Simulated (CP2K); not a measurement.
# C3H6 (propene): SVWN5/cc-pVDZ

What is the vertical ionisation energy of C3H6 (propene) at SVWN5/cc-pVDZ? 

The calculation is run with CP2K 2026.2.

1 further run of the same task is left out (set aside as unsound or not needed).

**The experiment to reproduce.**

NIST CCCBDB quotes, for the gas: dipole moment 0.36 D.

How close the calculation comes is told below.

## 1. The molecule

C3H6 has 9 atoms, charge 0, and is taken as a singlet. As SMILES, `C=CC`. Geometry: relaxed at PBE0-D4/def2-TZVP.

Bond lengths: C1–C2 1.325 Å, C2–C3 1.490 Å, C1–H4 1.086 Å, C1–H5 1.084 Å, C2–H6 1.088 Å, C3–H7 1.095 Å, C3–H8 1.095 Å, C3–H9 1.092 Å. Some angles: C1–C2–C3 125.1°, C1–C2–H6 118.7°, C3–C2–H6 116.2°, C2–C1–H4 121.4°, C2–C1–H5 121.6°, C2–C3–H7 111.0°, C2–C3–H8 111.0°, C2–C3–H9 111.5°, H4–C1–H5 117.0°, H7–C3–H8 106.6°.

## 2. The energy at SVWN5/cc-pVDZ

qs.inp

```
&global
  project qs
  run_type ENERGY
  print_level MEDIUM
&end global
&force_eval
  method Quickstep
  &dft
    basis_set_file_name ./cc_pvdz.basis
    potential_file_name POTENTIAL
    charge 0
    multiplicity 1
    &qs
      method GAPW
      eps_default 1.0E-10
    &end qs
    # plane-wave cutoff in Ry
    &mgrid
      cutoff 280
      rel_cutoff 50
      ngrids 4
    &end mgrid
    &poisson
      periodic NONE
      poisson_solver MULTIPOLE
    &end poisson
    &scf
      scf_guess ATOMIC
      eps_scf 1.0E-06
      max_scf 30
      &ot ON
        minimizer DIIS
        preconditioner FULL_ALL
      &end ot
      &outer_scf
        eps_scf 1.0E-06
        max_scf 10
      &end outer_scf
    &end scf
    &xc
      &xc_functional
        &lda_x
        &end lda_x
        &lda_c_vwn
        &end lda_c_vwn
      &end xc_functional
    &end xc
    &print
      &moments
        periodic F
        reference COM
        max_moment 1
      &end moments
      &mo_cubes
        nlumo 1
        nhomo -1
        write_cube F
      &end mo_cubes
      &lowdin ON
      &end lowdin
      &hirshfeld OFF
      &end hirshfeld
    &end print
  &end dft
  &subsys
    # box in angstrom
    &cell
      abc [angstrom] 10.4 9.6 9.8
      periodic NONE
    &end cell
    &coord
      C     -1.129400     0.554100    -0.580200
      C      0.157600     0.266300    -0.447400
      C      0.744900    -0.543600     0.656400
      H     -1.864800     0.202700     0.137400
      H     -1.495500     1.149800    -1.408200
      H      0.857000     0.641500    -1.192300
      H      1.261600    -1.425300     0.264300
      H      1.490400     0.033400     1.212800
      H     -0.021900    -0.879100     1.357300
    &end coord
    &topology
      &center_coordinates
      &end center_coordinates
    &end topology
    &kind C
      basis_set cc-pVDZ
      potential ALL
      lebedev_grid 194
      radial_grid 100
    &end kind
    &kind H
      basis_set cc-pVDZ
      potential ALL
      lebedev_grid 194
      radial_grid 100
    &end kind
  &end subsys
&end force_eval
```

On the command line:

```sh
$ OMP_NUM_THREADS=1 cp2k.psmp -i qs.inp -o qs.out
```

Log:

```text
CP2K| version string:                                       CP2K version 2026.2
[...]
 GLOBAL| Method name                                                        CP2K
[...]
 GLOBAL| Run type                                                         ENERGY
[...]
 DFT| Spin restricted Kohn-Sham (RKS) calculation                            RKS
 DFT| Multiplicity                                                             1
[...]
 DFT| Charge                                                                   0
[...]
 FUNCTIONAL| LDA_X:
[...]
 FUNCTIONAL| LDA_C_VWN:
[...]
 QS| Method:                                                                GAPW
[...]
 QS| Density cutoff [a.u.]:                                                140.0
[...]
 QS| Relative density cutoff [a.u.]:                                        25.0
[...]
                             - Atoms:                                          9
[...]
                             - Spherical basis functions:                     72
[...]
 Number of electrons:                                                         24
[...]
     1 OT DIIS     0.15E+00    0.5     0.35461809      -106.7125337978 -1.07E+02
[...]
    28 OT DIIS     0.15E+00    0.6     0.00000084      -116.7665709953 -5.03E-10
  *** SCF run converged in    28 steps ***
[...]
  Overlap energy of the core charge distribution:               0.00001096533014
  Self energy of the core charge distribution:                -95.80108361036999
  Core Hamiltonian energy:                                    -19.03525857319782
  Hartree energy:                                              38.99950826870656
  Exchange-correlation energy:                                 -7.47757077416579
[...]
                     Mulliken Population Analysis
 #  Atom  Element  Kind  Atomic population                           Net charge
       1     C        1          6.057475                             -0.057475
       2     C        1          6.152012                             -0.152012
       3     C        1          6.110718                             -0.110718
       4     H        2          0.962770                              0.037230
       5     H        2          0.952594                              0.047406
       6     H        2          0.977857                              0.022143
       7     H        2          0.921805                              0.078195
       8     H        2          0.922236                              0.077764
       9     H        2          0.942533                              0.057467
 # Total charge                             24.000000                  0.000000
[...]
  Dipole moment [Debye]
    X=  0.4040771E+00 Y= -0.1758466E+00 Z=  0.1707203E+00  Total=      0.4725947
[...]
 HOMO - LUMO gap [eV] :    5.703908
 ENERGY| Total FORCE_EVAL ( QS ) energy [hartree]           -116.766570995319910
[...]
```

Run time: 18 s. Hardware: 1 thread of Arm Neoverse V1, shared host; peak memory 0.51 GiB.

## 3. The doublet cation

mol.inp

```
&FORCE_EVAL
 METHOD QS
 &DFT
  BASIS_SET_FILE_NAME ./cc_pvdz.basis
  POTENTIAL_FILE_NAME POTENTIAL
  CHARGE 1
  MULTIPLICITY 2
  UNRESTRICTED_KOHN_SHAM T
  &QS
   METHOD GAPW
   EPS_DEFAULT 1.0E-10
  &END
  ! plane-wave cutoff in Ry
  &MGRID
   CUTOFF 280
   REL_CUTOFF 50
   NGRIDS 4
  &END
  ! cluster boundary conditions
  &POISSON
   PERIODIC NONE
   POISSON_SOLVER MULTIPOLE
  &END
  &SCF
   SCF_GUESS ATOMIC
   EPS_SCF 1.0E-06
   MAX_SCF 50
   &OT
    MINIMIZER DIIS
    PRECONDITIONER FULL_SINGLE_INVERSE
   &END
   &OUTER_SCF
    EPS_SCF 1.0E-06
    MAX_SCF 5
   &END
  &END
  ! exchange and correlation
  &XC
   &XC_FUNCTIONAL
    &LDA_X
    &END
    &LDA_C_VWN
    &END
   &END
  &END
  ! extra output
  &PRINT
   &MOMENTS
    PERIODIC F
    REFERENCE COM
    MAX_MOMENT 1
   &END
   &MO_CUBES
    NLUMO 5
    NHOMO -1
    WRITE_CUBE F
   &END
   &LOWDIN ON
   &END
   &HIRSHFELD OFF
   &END
  &END
 &END
 &SUBSYS
  &CELL
   ABC 10.4 9.6 9.8
   PERIODIC NONE
  &END
  &COORD
   UNIT bohr
   C     -2.1342567     1.0470972    -1.0964191
   C      0.2978208     0.5032341    -0.8454635
   C      1.4076570    -1.0272551     1.2404162
   H     -3.5239613     0.3830475     0.2596484
   H     -2.8260854     2.1728071    -2.6611123
   H      1.6194953     1.2122593    -2.2531205
   H      2.3840785    -2.6934266     0.4994546
   H      2.8164478     0.0631169     2.2918598
   H     -0.0413850    -1.6612582     2.5649253
  &END
  &TOPOLOGY
   &CENTER_COORDINATES
   &END
  &END
  &KIND C
   BASIS_SET cc-pVDZ
   POTENTIAL ALL
   LEBEDEV_GRID 194
   RADIAL_GRID 100
  &END
  &KIND H
   BASIS_SET cc-pVDZ
   POTENTIAL ALL
   LEBEDEV_GRID 194
   RADIAL_GRID 100
  &END
 &END
&END

&GLOBAL
 PROJECT_NAME mol
 RUN_TYPE ENERGY
 PRINT_LEVEL MEDIUM
&END
```

On the command line:

```sh
$ OMP_NUM_THREADS=1 cp2k.psmp -i mol.inp -o mol.out
```

Log (excerpt; [...] marks lines left out):

```text
CP2K| version string:                                       CP2K version 2026.2
[...]
 GLOBAL| Method name                                                        CP2K
[...]
 GLOBAL| Run type                                                         ENERGY
[...]
 DFT| Spin unrestricted (spin-polarized) Kohn-Sham calculation               UKS
 DFT| Multiplicity                                                             2
[...]
 DFT| Charge                                                                   1
[...]
 FUNCTIONAL| LDA_X:
[...]
 FUNCTIONAL| LDA_C_VWN:
[...]
 QS| Method:                                                                GAPW
[...]
 QS| Density cutoff [a.u.]:                                                140.0
[...]
 QS| Relative density cutoff [a.u.]:                                        25.0
[...]
                             - Atoms:                                          9
[...]
                             - Spherical basis functions:                     72
[...]
 Number of electrons:                                                         12
[...]
     1 OT DIIS     0.80E-01    0.9     0.29642451      -101.1689025611 -1.01E+02
[...]
    25 OT DIIS     0.80E-01    0.9     0.00000093      -116.4030506550 -1.19E-10
  *** SCF run converged in    25 steps ***
[...]
  Overlap energy of the core charge distribution:               0.00001096533359
  Self energy of the core charge distribution:                -95.80108361036999
  Core Hamiltonian energy:                                    -19.30251443388141
  Hartree energy:                                              39.31910902665767
  Exchange-correlation energy:                                 -7.16754851330892
[...]
                     Mulliken Population Analysis
 #  Atom  Element  Kind  Atomic population (alpha,beta) Net charge  Spin moment
       1     C        1         3.202909     2.651817     0.145275     0.551092
       2     C        1         3.186431     2.868225    -0.054656     0.318206
       3     C        1         3.087879     3.027919    -0.115798     0.059960
       4     H        2         0.409897     0.427728     0.162374    -0.017831
       5     H        2         0.403590     0.421865     0.174545    -0.018276
[...]
  Dipole moment [Debye]
    X= -0.2130423E+00 Y=  0.2389867E+00 Z= -0.3199617E+00  Total=      0.4526336
[...]
 HOMO - LUMO gap [eV] :    1.510228
 ENERGY| Total FORCE_EVAL ( QS ) energy [hartree]           -116.403050655030142
[...]
```

Run time: 2 min. Hardware: 1 thread of Arm Neoverse V1, shared host; peak memory 0.55 GiB.

## 4. Outcome

Level: SVWN5/cc-pVDZ.

```
                                          quantity          value
                        singlet C3H6: total energy  -116.76657 Eh
                       singlet C3H6: dipole moment         0.47 D
                         singlet C3H6: HOMO energy       -6.18 eV
                         singlet C3H6: LUMO energy       -0.48 eV
                       singlet C3H6: HOMO–LUMO gap        5.70 eV
                      doublet cation: total energy  -116.40305 Eh
doublet cation: HOMO energy (highest over α and β)      -14.54 eV
 doublet cation: LUMO energy (lowest over α and β)      -13.55 eV
                              doublet cation: ⟨S²⟩          0.751
vertical ionisation energy (to the doublet cation)       9.892 eV
```

In words: Removing an electron at fixed nuclei costs 9.89 eV (228 kcal/mol). The negative HOMO energy of the first species, 6.18 eV, lies 3.71 eV below that difference. At SVWN5/cc-pVDZ: The measured dipole moment is 0.36 D (NIST CCCBDB); the computed value is 0.11 D (31 %) too high.
